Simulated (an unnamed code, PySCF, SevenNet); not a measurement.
**Ladder of methods for the bulk modulus B0 of rock-salt KCl**

Reference value: 19.7 GPa (measured, 4 K, zero-point motion not removed; as tabulated in Doll and Stoll (1997), arXiv:cond-mat/9707218).

Problem. What do SevenNet-l3i5, PBE, Hartree–Fock, MP2 give, and how far is each from the reference?

Solution. 
```json
[
 {"level (code)": "SevenNet-l3i5", "value (GPa)": "14.5", "cell (Å³/atom)": "32.59", "difference (%)": "-26"},
 {"level (code)": "PBE (unnamed code)", "value (GPa)": "16.3", "cell (Å³/atom)": "32.49", "difference (%)": "-17.3"},
 {"level (code)": "Hartree–Fock (PySCF)", "value (GPa)": "15.3 ± 0.5", "cell (Å³/atom)": "34.50", "difference (%)": "-22"},
 {"level (code)": "MP2 (PySCF)", "value (GPa)": "21.4 ± 0.7", "cell (Å³/atom)": "29.38", "difference (%)": "+8.6"}
]
```

Once the reference is moved by up to 5.3 % (a margin picked here for doubts on the reference and the settings, and for temperature and zero-point motion) and values within 1.7 % count as equal, the nearest can be MP2 (+8.6 %) or PBE (-17.3 %). Farthest off among them: SevenNet-l3i5 (-26 %).

The measured value isn't corrected to a static lattice, so vibrations enter the comparison.  A ± on a computed value is a rough bar: the spread of its extrapolation, a floor set from checks against published values, or a statistical error. Each level is taken at its own relaxed cell. The unnamed code's density-functional and Hartree–Fock values are scalar-relativistic unless marked +SOC, with PAW data made under PBE.

Machine-learned potentials (SevenNet-l3i5) are trained on DFT data: a solid inside that data is no test of them.

Differences are worked out from the printed values.

The unnamed code is a first-principles code.
